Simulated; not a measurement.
# BH₂− (singlet): one geometry, many settings at angle H2–B1–H3 = 144.0°, part 2 of 2

Gaussian basis; the settings change from run to run. Earlier steps stand in the parts before.

### 8 MRCISD+Q(2,3)/def2-mTZVP

in.yaml reads:

```yaml
crystal:
  periodic: [false, false, false]
  atoms:
    - {symbol: B, position_ang: [0.000000, -0.060567, 0.000000]}
    - {symbol: H, position_ang: [0.000000, 0.324814, -1.186080]}
    - {symbol: H, position_ang: [0.000000, 0.324814, 1.186080]}
basis:
  gaussian: {orbitals: def2-mTZVP}
total_charge: -1
correlation: {method: fic_mrcisd_q, electrons: all, active_space: {window: {electrons: 2, orbitals: 3}}}
```

Command:

```
$ dft run in.yaml --threads 1 --pin off --events-out ev --progress --plain --max-ram 2393MiB
```

The program printed:

```text
Functional definition: HF
  name "HF"
  cite "Fock, Z. Phys. 61, 126 (1930) doi:10.1007/BF01340294"
  parent pbe
  exchange = exact_x
  correlation = 0
247 factors; integrals over basis functions are off by at most 1.1e-3 eV
mean field evaluation 1: about -697.7023 eV, gradient 1.3e1 eV
mean field evaluation 2: about -697.6987 eV, gradient 1.3e1 eV
mean field evaluation 4: about -698.7837 eV, gradient 1.4e0 eV
mean field evaluation 8: about -698.8096 eV, gradient 9.6e-4 eV
mean field evaluation 16: about -697.7741 eV, gradient 3.8e-2 eV
mean field evaluation 32: about -698.7054 eV, gradient 2.2e0 eV
mean field -698.80964341 eV, -25.6807807253 hartree, gradient 1.5e-6 eV, S^2 0.000000; 6 other end points of the search recorded, 0 dependent functions left out; unrestricted orbitals would lower it
reference -698.80964341 eV, -25.6807807253 hartree; 4, 4 occupied and 21, 21 virtual orbitals, 247 factors
state -699.44984758 eV, -25.7043077946 hartree
contracted CI cycle   1: correlation 0.00000000 eV, 0.0000000000 hartree, residual 2.28e1 eV
contracted CI cycle   2: correlation -2.44897253 eV, -0.0899980806 hartree, residual 2.51e0 eV
contracted CI cycle   3: correlation -2.55307187 eV, -0.0938236605 hartree, residual 1.03e0 eV
contracted CI cycle   4: correlation -2.56291724 eV, -0.0941854712 hartree, residual 2.67e-1 eV
contracted CI cycle   5: correlation -2.56429519 eV, -0.0942361100 hartree, residual 1.22e-1 eV
contracted CI cycle   6: correlation -2.56449558 eV, -0.0942434742 hartree, residual 4.71e-2 eV
contracted CI cycle   7: correlation -2.56451975 eV, -0.0942443624 hartree, residual 1.20e-2 eV
contracted CI cycle   8: correlation -2.56452233 eV, -0.0942444573 hartree, residual 5.30e-3 eV
contracted CI cycle   9: correlation -2.56452263 eV, -0.0942444684 hartree, residual 1.33e-3 eV
state -699.44984758 eV, -25.7043077946 hartree; corrected -702.13824604 eV, -25.8031046156 hartree
Total energy: -702.13824604 eV, -25.8031046156 hartree
```

Wall time 0.54 s (1 thread of Arm Neoverse V1, shared host).

From the report: 5 determinants; active occupations 1.87, 0.09, 0.04.

### 9 BCCD on UHF/def2-SVP

Changes to in.yaml since step 8:

```diff
@@ -7,4 +7,5 @@
 basis:
-  gaussian: {orbitals: def2-mTZVP}
+  gaussian: {orbitals: def2-SVP}
 total_charge: -1
-correlation: {method: fic_mrcisd_q, electrons: all, active_space: {window: {electrons: 2, orbitals: 3}}}
+magnetization: {spin_polarized: true, initial_magnetization: 0}
+correlation: {method: bccd, electrons: valence}
```

The command is unchanged.

The program printed:

```text
Functional definition: HF
  name "HF"
  cite "Fock, Z. Phys. 61, 126 (1930) doi:10.1007/BF01340294"
  parent pbe
  exchange = exact_x
  correlation = 0
250 factors; integrals over basis functions are off by at most 1.0e-3 eV
mean field evaluation 1: about -696.8958 eV, gradient 8.5e0 eV
mean field evaluation 2: about -696.8954 eV, gradient 8.5e0 eV
mean field evaluation 4: about -697.7339 eV, gradient 7.8e-1 eV
mean field evaluation 8: about -697.7524 eV, gradient 4.8e-4 eV
mean field evaluation 16: about -698.6340 eV, gradient 7.1e-4 eV
mean field evaluation 32: about -697.7524 eV, gradient 3.1e-5 eV
mean field evaluation 64: about -698.5198 eV, gradient 2.2e-6 eV
mean field evaluation 96: about -696.6810 eV, gradient 4.1e-1 eV
mean field evaluation 128: about -698.6340 eV, gradient 1.6e-3 eV
mean field evaluation 160: about -697.5554 eV, gradient 1.9e0 eV
mean field evaluation 192: about -696.6364 eV, gradient 9.4e-2 eV
mean field evaluation 224: about -698.5195 eV, gradient 5.0e-2 eV
mean field evaluation 256: about -697.7523 eV, gradient 6.5e-2 eV
mean field evaluation 288: about -698.5197 eV, gradient 9.4e-2 eV
mean field -698.63399367 eV, -25.6743257161 hartree, gradient 2.0e-6 eV, S^2 0.959044; 12 other end points of the search recorded, 0 dependent functions left out
determinant -698.63399367 eV, -25.6743257161 hartree, with singles and doubles -701.59282021 eV, -25.7830605861 hartree
determinant -698.51978868 eV, -25.6701287604 hartree, with singles and doubles -701.60097889 eV, -25.7833604118 hartree
determinant -698.63399367 eV, -25.6743257161 hartree, with singles and doubles -701.65346056 eV, -25.7852890779 hartree
determinant -698.51978868 eV, -25.6701287604 hartree, with singles and doubles -701.61719406 eV, -25.7839563085 hartree
1 core orbitals not correlated: weight in the atoms' cores, before any rotation towards them, 1.000 or more for the frozen orbitals, at most 0.000 for the correlated occupied ones
reference -698.63399367 eV, -25.6743257161 hartree; 3, 3 occupied and 20, 20 virtual orbitals, 250 factors
second order -2.26110264 eV of doubles, -0.00000000 eV of singles
cycle   1  -3.01423377 eV  change    5.2e-3 eV  update   2.2e-2
cycle   2  -3.01661592 eV  change   -2.4e-3 eV  update   7.1e-3
cycle   3  -3.02241748 eV  change   -5.8e-3 eV  update   4.9e-3
cycle   4  -3.02487353 eV  change   -2.5e-3 eV  update   1.9e-3
cycle   5  -3.02434623 eV  change    5.3e-4 eV  update   7.6e-4
cycle   6  -3.02381340 eV  change    5.3e-4 eV  update   5.4e-4
cycle   7  -3.02248130 eV  change    1.3e-3 eV  update   4.5e-4
cycle   8  -3.02105289 eV  change    1.4e-3 eV  update   2.8e-4
cycle   9  -3.02066444 eV  change    3.9e-4 eV  update   1.1e-4
cycle  10  -3.02060649 eV  change    5.8e-5 eV  update   4.5e-5
cycle  11  -3.02058775 eV  change    1.9e-5 eV  update   1.9e-5
cycle  12  -3.02058002 eV  change    7.7e-6 eV  update   6.2e-6
cycle  13  -3.02058066 eV  change   -6.4e-7 eV  update   2.4e-6
WARN: the results are in doubt because among natural orbitals full CI differs from the method by +0.796 eV
Total energy: -701.65457433 eV, -25.7853300079 hartree
In doubt: among natural orbitals full CI differs from the method by +0.796 eV
```

Run time: 0.9 s. Hardware: 1 thread of Arm Neoverse V1, shared host.

From the report: ⟨S²⟩ of the determinant 0.959 (pure singlet: 0.00); correlation -3.0206 eV; largest double amplitude 0.39. The determinant is far from a pure spin state, so its energy mixes those of several spin states (harmless only where they are near-degenerate, as at dissociation). The program marks this result as in doubt; its last lines say why.

### 10 CCSDT(Q) on RHF/6-31++G**

in.yaml reads:

```yaml
crystal:
  periodic: [false, false, false]
  atoms:
    - {symbol: B, position_ang: [0.000000, -0.060567, 0.000000]}
    - {symbol: H, position_ang: [0.000000, 0.324814, -1.186080]}
    - {symbol: H, position_ang: [0.000000, 0.324814, 1.186080]}
basis:
  gaussian: {orbitals: "6-31++G**"}
total_charge: -1
magnetization: {spin_polarized: false}
correlation: {method: ccsdt_q, electrons: outside_noble_gas, diis_vectors: 2}
```

Same command.

The program printed:

```text
Functional definition: HF
  name "HF"
  cite "Fock, Z. Phys. 61, 126 (1930) doi:10.1007/BF01340294"
  parent pbe
  exchange = exact_x
  correlation = 0
489 factors; integrals over basis functions are off by at most 2.0e-7 eV
mean field evaluation 1: about -697.3972 eV, gradient 1.6e1 eV
mean field evaluation 2: about -697.3874 eV, gradient 1.6e1 eV
mean field evaluation 4: about -699.0463 eV, gradient 1.6e0 eV
mean field evaluation 8: about -699.0816 eV, gradient 8.6e-3 eV
mean field evaluation 16: about -699.0429 eV, gradient 1.6e0 eV
mean field evaluation 32: about -698.6105 eV, gradient 1.8e0 eV
mean field evaluation 64: about -698.1485 eV, gradient 2.2e-1 eV
mean field evaluation 96: about -699.0816 eV, gradient 5.3e-3 eV
mean field -699.08160163 eV, -25.6907750055 hartree, gradient 4.6e-6 eV, S^2 0.000000; 7 other end points of the search recorded, 0 dependent functions left out; unrestricted orbitals would lower it
determinant -699.08160163 eV, -25.6907750055 hartree, with singles and doubles -702.31971755 eV, -25.8097735707 hartree
determinant -698.14146121 eV, -25.6562254821 hartree, with singles and doubles -701.46876592 eV, -25.7785016750 hartree
1 core orbitals not correlated: weight in the atoms' cores, before any rotation towards them, 1.000 or more for the frozen orbitals, at most 0.000 for the correlated occupied ones
reference -699.08160163 eV, -25.6907750055 hartree; 3, 3 occupied and 27, 27 virtual orbitals, 489 factors
second order -2.60198635 eV of doubles, -0.00000000 eV of singles
cycle   1  -2.99765546 eV  change   -4.0e-1 eV  update   7.0e-2
cycle   2  -3.24953945 eV  change   -2.5e-1 eV  update   3.7e-2
cycle   3  -3.31930590 eV  change   -7.0e-2 eV  update   1.8e-2
cycle   4  -3.33056288 eV  change   -1.1e-2 eV  update   1.2e-2
cycle   5  -3.32792077 eV  change    2.6e-3 eV  update   1.0e-2
cycle   6  -3.33603188 eV  change   -8.1e-3 eV  update   8.6e-3
cycle   7  -3.34051074 eV  change   -4.5e-3 eV  update   6.0e-3
cycle   8  -3.34842538 eV  change   -7.9e-3 eV  update   3.9e-3
cycle   9  -3.35007033 eV  change   -1.6e-3 eV  update   2.0e-3
cycle  10  -3.34955767 eV  change    5.1e-4 eV  update   1.1e-3
cycle  11  -3.34891970 eV  change    6.4e-4 eV  update   7.5e-4
cycle  12  -3.34864202 eV  change    2.8e-4 eV  update   4.7e-4
cycle  13  -3.34845103 eV  change    1.9e-4 eV  update   3.7e-4
cycle  14  -3.34799876 eV  change    4.5e-4 eV  update   3.4e-4
cycle  15  -3.34780780 eV  change    1.9e-4 eV  update   2.6e-4
cycle  16  -3.34769431 eV  change    1.1e-4 eV  update   2.1e-4
cycle  17  -3.34751474 eV  change    1.8e-4 eV  update   1.6e-4
cycle  18  -3.34746159 eV  change    5.3e-5 eV  update   9.8e-5
cycle  19  -3.34743412 eV  change    2.7e-5 eV  update   6.9e-5
cycle  20  -3.34741450 eV  change    2.0e-5 eV  update   4.4e-5
cycle  21  -3.34741096 eV  change    3.5e-6 eV  update   3.0e-5
cycle  22  -3.34741181 eV  change   -8.5e-7 eV  update   2.5e-5
cycle  23  -3.34741556 eV  change   -3.7e-6 eV  update   2.2e-5
cycle  24  -3.34742093 eV  change   -5.4e-6 eV  update   1.8e-5
cycle  25  -3.34743125 eV  change   -1.0e-5 eV  update   1.6e-5
cycle  26  -3.34744965 eV  change   -1.8e-5 eV  update   1.3e-5
cycle  27  -3.34745886 eV  change   -9.2e-6 eV  update   8.9e-6
cycle  28  -3.34746725 eV  change   -8.4e-6 eV  update   6.5e-6
cycle  29  -3.34747162 eV  change   -4.4e-6 eV  update   3.9e-6
cycle  30  -3.34747242 eV  change   -8.0e-7 eV  update   2.6e-6
cycle  31  -3.34747248 eV  change   -6.5e-8 eV  update   2.1e-6
cycle  32  -3.34747235 eV  change    1.3e-7 eV  update   1.8e-6
cycle  33  -3.34747205 eV  change    3.1e-7 eV  update   1.5e-6
cycle  34  -3.34747086 eV  change    1.2e-6 eV  update   1.4e-6
cycle  35  -3.34746946 eV  change    1.4e-6 eV  update   1.2e-6
cycle  36  -3.34746913 eV  change    3.3e-7 eV  update   7.9e-7
cycle  37  -3.34746797 eV  change    1.2e-6 eV  update   6.4e-7
cycle  38  -3.34746757 eV  change    3.9e-7 eV  update   3.7e-7
perturbative correction -0.00667354 eV, -0.0002452482 hartree
Total energy: -702.43574275 eV, -25.8140374180 hartree
```

It took 1.6 s on 1 thread of Arm Neoverse V1, shared host.

From the report: correlation -3.3541 eV; T1 0.014; largest double amplitude 0.17.

### 11 All runs side by side

Where basis and cores are those of an earlier FCI/6-31++G** run (-702.4370 eV), and the state is the same kind, the miss against it is given. † marks a result that the program doubts.

| level | correlated | functions | energy (eV) | from FCI (meV) | time |
| --- | --- | --- | --- | --- | --- |
| NEVPT2(2,6)/6-31G* † | valence | 19 | -699.7197 |  | 0.75 s |
| HF/def2-mTZVP |  | 25 | -698.8096 |  | 0.12 s |
| BCCD(T) on UHF/def2-SVPD † | outside noble gas | 36 | -702.1335 |  | 2.1 s |
| CCSDT/def2-SVP (on B3LYP orbitals) | all | 24 | -701.1330 |  | 0.9 s |
| CASSCF(2,9)/6-31G* (beside a point charge) |  | 19 | -699.8899 |  | 1.4 s |
| BCCD(T) on UHF/def2-TZVP (beside a point charge) † | outside noble gas | 43 | -701.8795 |  | 2.6 s |
| MRCISD+Q(2,3)/def2-mTZVP | all | 25 | -702.1382 |  | 0.54 s |
| BCCD on UHF/def2-SVP † | valence | 24 | -701.6546 |  | 0.9 s |
| CCSDT(Q) on RHF/6-31++G** | outside noble gas | 31 | -702.4357 | 1.2 | 1.6 s |

### 12 Results

What follows sums up all 2 parts.

| quantity | value |
| --- | --- |
| runs | 9 |
| quickest | HF/def2-mTZVP, 0.12 s |
| slowest | BCCD(T) on UHF/def2-TZVP (beside a point charge) †, 2.6 s |

Total energies in different bases, with other cores or another treatment of relativity can't be set against each other. BCCD(T) on UHF/def2-TZVP (beside a point charge) † took 22 times as long as HF/def2-mTZVP; the jobs differ in more than the method.
